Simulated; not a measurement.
# Al₂P+ (triplet): wave-function methods side by side, cc-pVDZ

How much of the correlation energy of Al₂P+ (triplet) does each wave-function method recover here?

Program: an electronic-structure code, Gaussian basis. Level of theory: cc-pVDZ, core rule «outside noble gas», up to 15 orbitals frozen. These are calculated values, not measurements.

The runs, in order: UHF; CCSD(T) on ROHF; CCSD(T) on UHF; BCCD(T) on ROHF; CISD as a restricted active space (open shells left free, so some higher excitations enter); CCSDT(Q) on ROHF; CCSDT(Q) on UHF; CASSCF and MRCISD+Q, 8 electrons in 11 orbitals; CASSCF and NEVPT2, 8 electrons in 11 orbitals.

27 further runs of the same task are left out: 6 for a known fault of the program, 7 that didn't finish, 14 set aside as unsound or not needed. Runs told in other sessions of the task aren't counted.

## Step 1: The system

The geometry is a PBE0/def2-TZVP stationary point (not a proven minimum) of the parent state, kept for this charge and spin.

3 atoms, charge 1, spin multiplicity 3.

Atoms are counted from 1 here; the program's logs count them from 0.

Bond lengths: Al1–P2 2.200 Å, P2–Al3 2.200 Å. Angles: Al1–P2–Al3 180.0°.

In the tables R marks a restricted open-shell determinant and U an unrestricted one; 'valence' is the active space of 8 electrons in 11 orbitals; energies count from the table's Hartree-Fock row.

## Step 2: UHF

in.yaml reads:

```yaml
crystal:
  periodic: [false, false, false]
  atoms:
    - {symbol: Al, position_ang: [0.000000, 0.000000, 2.199700]}
    - {symbol: P, position_ang: [0.000000, 0.000000, 0.000000]}
    - {symbol: Al, position_ang: [0.000000, 0.000000, -2.199700]}
basis:
  gaussian: {orbitals: cc-pVDZ}
total_charge: 1
magnetization: {spin_polarized: true, initial_magnetization: 2}
hamiltonian: {xc: hf}
output: {orbitals: {seedname: orbitals}}
```

Launch:

```
> dft run in.yaml --threads 1 --pin off --events-out ev --progress --plain --max-ram 2393MiB
```

Output:

```text
Functional definition: HF
  name "HF"
  cite "Fock, Z. Phys. 61, 126 (1930) doi:10.1007/BF01340294"
  parent pbe
  exchange = exact_x
  correlation = 0
556 factors; integrals over basis functions are off by at most 7.0e-4 eV
mean field evaluation 1: about -22424.3508 eV, gradient 2.3e1 eV
mean field evaluation 2: about -22424.4448 eV, gradient 2.3e1 eV
mean field evaluation 4: about -22429.3172 eV, gradient 2.3e0 eV
mean field evaluation 8: about -22429.5022 eV, gradient 2.9e-1 eV
mean field evaluation 16: about -22429.5161 eV, gradient 6.4e-1 eV
mean field evaluation 32: about -22430.0415 eV, gradient 2.8e-4 eV
mean field evaluation 64: about -22430.0044 eV, gradient 3.3e-1 eV
mean field evaluation 96: about -22430.0374 eV, gradient 1.6e-1 eV
mean field evaluation 128: about -22430.0247 eV, gradient 2.2e-1 eV
mean field evaluation 160: about -22429.4924 eV, gradient 4.6e-1 eV
mean field evaluation 192: about -22424.5852 eV, gradient 5.9e0 eV
mean field evaluation 224: about -22425.9819 eV, gradient 6.3e0 eV
mean field evaluation 256: about -22429.5044 eV, gradient 2.3e-1 eV
mean field evaluation 288: about -22430.0415 eV, gradient 3.9e-7 eV
mean field -22430.04153074 eV, -824.2888226266 hartree, gradient 3.9e-7 eV, S^2 2.066739; 8 other end points of the search recorded, 0 dependent functions left out
reference -22430.04153074 eV, -824.2888226266 hartree; 21, 19 occupied and 33, 35 virtual orbitals, 556 factors
Total energy: -22430.04153074 eV, -824.2888226266 hartree
```

Wall time 4 s (1 thread of Arm Neoverse V1, shared host).

From the report: ⟨S²⟩ of the determinant 2.067 (pure triplet: 2.00).

## Step 3: CCSD(T) on ROHF

in.yaml: that of step 2 with these lines changed.

```diff
@@ -9,4 +9,4 @@
 total_charge: 1
-magnetization: {spin_polarized: true, initial_magnetization: 2}
-hamiltonian: {xc: hf}
-output: {orbitals: {seedname: orbitals}}
+magnetization: {spin_polarized: false, initial_magnetization: 2}
+correlation: {method: ccsd_t, electrons: outside_noble_gas}
+output: {forces: true}
```

Same command.

Output (excerpt; [...] marks lines left out):

```text
Functional definition: HF
  name "HF"
  cite "Fock, Z. Phys. 61, 126 (1930) doi:10.1007/BF01340294"
  parent pbe
[...]
556 factors; integrals over basis functions are off by at most 7.0e-4 eV
[...]
mean field -22429.81277034 eV, -824.2804158370 hartree, gradient 4.2e-6 eV, S^2 2.000000; 18 other end points of the search recorded, 0 dependent functions left out
[...]
determinant -22429.81277034 eV, -824.2804158370 hartree, with singles and doubles -22435.53798853 eV, -824.4908137247 hartree
determinant -22429.76760059 eV, -824.2787558793 hartree, with singles and doubles -22435.57039493 eV, -824.4920046379 hartree
determinant -22429.45108020 eV, -824.2671239695 hartree, with singles and doubles -22434.79316827 eV, -824.4634420851 hartree
determinant -22429.26097941 eV, -824.2601378941 hartree, with singles and doubles -22434.76253006 eV, -824.4623161514 hartree
[...]
15 core orbitals not correlated: weight in the atoms' cores, before any rotation towards them, 1.000 or more for the frozen orbitals, at most 0.000 for the correlated occupied ones
reference -22429.76760059 eV, -824.2787558793 hartree; 6, 4 occupied and 33, 35 virtual orbitals, 556 factors
second order -4.84292043 eV of doubles, -0.13073218 eV of singles
cycle   1  -5.41623724 eV  change   -7.6e-1 eV  update   9.3e-2
[...]
cycle  14  -5.80254961 eV  change   -9.9e-8 eV  update   4.1e-7
perturbative correction -0.30268789 eV, -0.0111235749 hartree
WARN: these amplitudes may be one of several solutions (largest doubles amplitude 0.09, level shift 1.31 eV)
[...]
Total energy: -22435.87283810 eV, -824.5031192194 hartree
Atom 0 at     0.000000     0.000000     2.199700 Å, force    -0.000000    -0.000000     2.419233 eV/Å
Atom 1 at     0.000000     0.000000     0.000000 Å, force    -0.000000    -0.000000    -0.000000 eV/Å
Atom 2 at     0.000000     0.000000    -2.199700 Å, force     0.000000    -0.000000    -2.419233 eV/Å
Dipole moment:     0.000000     0.000000    -0.000000 e Å
```

It took 19 s on 1 thread of Arm Neoverse V1, shared host.

From the report: correlation -6.1052 eV; T1 0.029; largest double amplitude 0.09. The report flags that the cluster equations may have other roots.

## Step 4: CCSD(T) on UHF

in.yaml: that of step 3 with these lines changed.

```diff
@@ -9,3 +9,3 @@
 total_charge: 1
-magnetization: {spin_polarized: false, initial_magnetization: 2}
+magnetization: {spin_polarized: true, initial_magnetization: 2}
 correlation: {method: ccsd_t, electrons: outside_noble_gas}
```

Same command.

Output (excerpt; [...] marks lines left out):

```text
Functional definition: HF
  name "HF"
  cite "Fock, Z. Phys. 61, 126 (1930) doi:10.1007/BF01340294"
  parent pbe
[...]
556 factors; integrals over basis functions are off by at most 7.0e-4 eV
[...]
mean field -22430.04153074 eV, -824.2888226266 hartree, gradient 5.0e-7 eV, S^2 2.066739; 28 other end points of the search recorded, 0 dependent functions left out
determinant -22430.04153074 eV, -824.2888226266 hartree, with singles and doubles -22435.58345874 eV, -824.4924847241 hartree
determinant -22429.50712259 eV, -824.2691834894 hartree, with singles and doubles -22434.79420131 eV, -824.4634800485 hartree
determinant -22429.48789790 eV, -824.2684769949 hartree, with singles and doubles -22434.72930555 eV, -824.4610951733 hartree
determinant -22429.42870272 eV, -824.2663016123 hartree, with singles and doubles -22434.76808327 eV, -824.4625202282 hartree
[...]
15 core orbitals not correlated: weight in the atoms' cores, before any rotation towards them, 1.000 or more for the frozen orbitals, at most 0.000 for the correlated occupied ones
reference -22430.04153074 eV, -824.2888226266 hartree; 6, 4 occupied and 33, 35 virtual orbitals, 556 factors
second order -4.61169949 eV of doubles, -0.00000000 eV of singles
cycle   1  -5.54178369 eV  change    1.4e-4 eV  update   6.1e-4
[...]
cycle  10  -5.54173034 eV  change   -3.3e-8 eV  update   8.1e-8
perturbative correction -0.28705773 eV, -0.0105491769 hartree
[...]
Total energy: -22435.87031882 eV, -824.5030266374 hartree
Atom 0 at     0.000000     0.000000     2.199700 Å, force     0.000000    -0.000000     2.416210 eV/Å
Atom 1 at     0.000000     0.000000     0.000000 Å, force     0.000000     0.000000     0.000000 eV/Å
Atom 2 at     0.000000     0.000000    -2.199700 Å, force    -0.000000    -0.000000    -2.416210 eV/Å
Dipole moment:    -0.000000    -0.000000     0.000000 e Å
```

Wall time 30 s (1 thread of Arm Neoverse V1, shared host).

From the report: ⟨S²⟩ of the determinant 2.067 (pure triplet: 2.00); correlation -5.8288 eV; T1 0.027; largest double amplitude 0.08.

## Step 5: BCCD(T) on ROHF

in.yaml: that of step 4 with these lines changed.

```diff
@@ -9,4 +9,3 @@
 total_charge: 1
-magnetization: {spin_polarized: true, initial_magnetization: 2}
-correlation: {method: ccsd_t, electrons: outside_noble_gas}
-output: {forces: true}
+magnetization: {spin_polarized: false, initial_magnetization: 2}
+correlation: {method: bccd_t, electrons: outside_noble_gas}
```

Same command.

Output (excerpt; [...] marks lines left out):

```text
Functional definition: HF
  name "HF"
  cite "Fock, Z. Phys. 61, 126 (1930) doi:10.1007/BF01340294"
  parent pbe
[...]
556 factors; integrals over basis functions are off by at most 7.0e-4 eV
[...]
mean field -22429.81277034 eV, -824.2804158370 hartree, gradient 4.2e-6 eV, S^2 2.000000; 18 other end points of the search recorded, 0 dependent functions left out
[...]
determinant -22429.81277034 eV, -824.2804158370 hartree, with singles and doubles -22435.53798853 eV, -824.4908137247 hartree
determinant -22429.76760059 eV, -824.2787558793 hartree, with singles and doubles -22435.57039493 eV, -824.4920046379 hartree
determinant -22429.45108020 eV, -824.2671239695 hartree, with singles and doubles -22434.79316827 eV, -824.4634420851 hartree
determinant -22429.26097941 eV, -824.2601378941 hartree, with singles and doubles -22434.76253006 eV, -824.4623161514 hartree
[...]
determinant -22426.36478053 eV, -824.1537045484 hartree, with singles and doubles -22432.94847865 eV, -824.3956509916 hartree
determinant -22429.81277034 eV, -824.2804158370 hartree, with singles and doubles -22435.54920038 eV, -824.4912257526 hartree
determinant -22429.76760059 eV, -824.2787558793 hartree, with singles and doubles -22435.57015190 eV, -824.4919957067 hartree
[...]
15 core orbitals not correlated: weight in the atoms' cores, before any rotation towards them, 1.000 or more for the frozen orbitals, at most 0.000 for the correlated occupied ones
reference -22429.76760059 eV, -824.2787558793 hartree; 6, 4 occupied and 33, 35 virtual orbitals, 556 factors
second order -4.84292043 eV of doubles, -0.13073218 eV of singles
cycle   1  -5.80090143 eV  change    1.6e-3 eV  update   6.6e-3
[...]
cycle   9  -5.79737951 eV  change   -1.5e-6 eV  update   4.1e-6
perturbative correction -0.30692984 eV, -0.0112794635 hartree
WARN: these amplitudes may be one of several solutions (largest doubles amplitude 0.08, level shift 1.31 eV)
Total energy: -22435.87190994 eV, -824.5030851101 hartree
```

Wall time 17 s (1 thread of Arm Neoverse V1, shared host).

From the report: correlation -6.1043 eV; largest double amplitude 0.08. The report flags that the cluster equations may have other roots.

## Step 6: CISD as a restricted active space (open shells left free, so some higher excitations enter)

in.yaml: that of step 5 with these lines changed.

```diff
@@ -10,2 +10,2 @@
 magnetization: {spin_polarized: false, initial_magnetization: 2}
-correlation: {method: bccd_t, electrons: outside_noble_gas}
+correlation: {active_space: {ras: {orbitals: [4, 2, 33], electrons: 10, max_holes: 2, max_particles: 2}, fixed_orbitals: true}}
```

Launched as before.

Output (excerpt; [...] marks lines left out):

```text
Functional definition: HF
  name "HF"
  cite "Fock, Z. Phys. 61, 126 (1930) doi:10.1007/BF01340294"
  parent pbe
[...]
556 factors; integrals over basis functions are off by at most 7.0e-4 eV
[...]
mean field -22429.81277034 eV, -824.2804158370 hartree, gradient 4.2e-6 eV, S^2 2.000000; 16 other end points of the search recorded, 0 dependent functions left out
reference -22429.81277034 eV, -824.2804158370 hartree; 21, 19 occupied and 33, 35 virtual orbitals, 556 factors
state -22434.94034442 eV, -824.4688507087 hartree
Total energy: -22434.94034442 eV, -824.4688507087 hartree
```

Wall time 6 s (1 thread of Arm Neoverse V1, shared host).

From the report: 40,806 determinants.

(Part 1 of 2 ends here.)
